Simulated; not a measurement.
**PH₂+ (triplet): trial inputs and their diagnosis**

2 inputs are run for PH₂+ (triplet) as typed; the log has to tell whether the result can be used and what must change.

Program: an electronic-structure code, Gaussian basis. Level of theory: the settings change from run to run. These are calculated values, not measurements.

18 further runs of the same task are left out: 5 that didn't finish, 13 set aside as unsound or not needed.

**1. What is computed**

The geometry is a PBE0/def2-TZVP stationary point (not a proven minimum).

3 atoms, charge 1, spin multiplicity 3.

Atoms are counted from 1 here; the program's logs count them from 0.

Bond lengths: P1–H2 1.416 Å, P1–H3 1.416 Å. Angles: H2–P1–H3 122.2°.

**2. Attempt 1**

in.yaml

```yaml
crystal:
  periodic: [false, false, false]
  atoms:
    - {symbol: P, position_ang: [0.000000, -0.041813, 0.000000]}
    - {symbol: H, position_ang: [0.000000, 0.642452, -1.239718]}
    - {symbol: H, position_ang: [0.000000, 0.642452, 1.239718]}
basis:
  gaussian: {orbitals: def2-mTZVP}
total_charge: 1
correlation: {method: sc_nevpt2, electrons: valence, active_space: {window: {electrons: 4, orbitals: 4}}}
magnetization: {spin_polarized: true, initial_magnetization: 2}
```

On the command line:

```console
dft run in.yaml --threads 1 --pin off --events-out ev --progress --plain --max-ram 2393MiB
```

Output:

```text
Error: invalid value for `correlation.active_space`: it starts from restricted Hartree–Fock orbitals; set hamiltonian.xc: hf without magnetization.spin_polarized
```

Run time: 0.07 s. Hardware: 1 thread of Intel Xeon at 2.50GHz, shared host.

**Diagnosis.** The run was refused. An active space is asked on unrestricted orbitals. To mend it, drop spin_polarized: true.

**3. Attempt 2**

in.yaml

```yaml
crystal:
  periodic: [false, false, false]
  atoms:
    - {symbol: P, position_ang: [0.000000, -0.041813, 0.000000]}
    - {symbol: H, position_ang: [0.000000, 0.642452, -1.239718]}
    - {symbol: H, position_ang: [0.000000, 0.642452, 1.239718]}
basis:
  gaussian: {orbitals: STO-3G}
total_charge: 1
magnetization: {spin_polarized: false, initial_magnetization: 2}
correlation: {method: ccsd_t, frozen_orbitals: {P: 20}}
```

Same command.

Output:

```text
Functional definition: HF
  name "HF"
  cite "Fock, Z. Phys. 61, 126 (1930) doi:10.1007/BF01340294"
  parent pbe
  exchange = exact_x
  correlation = 0
Error: "frozen_orbitals" has no count for H
```

Wall time 0.16 s (1 thread of Intel Xeon at 2.50GHz, shared host).

Diagnosis: The run was refused. The frozen-orbital counts are incomplete or too large. Fix: leave frozen_orbitals out, or give each element a count that its core has.

**4. Summary**

```csv
attempt,level,ended,cause,time
1,"NEVPT2(4,4)/def2-mTZVP",refused,an active space is asked on unrestricted orbitals,0.07 s
2,CCSD(T) on ROHF/STO-3G,refused,the frozen-orbital counts are incomplete or too large,0.16 s
```

2 refused.
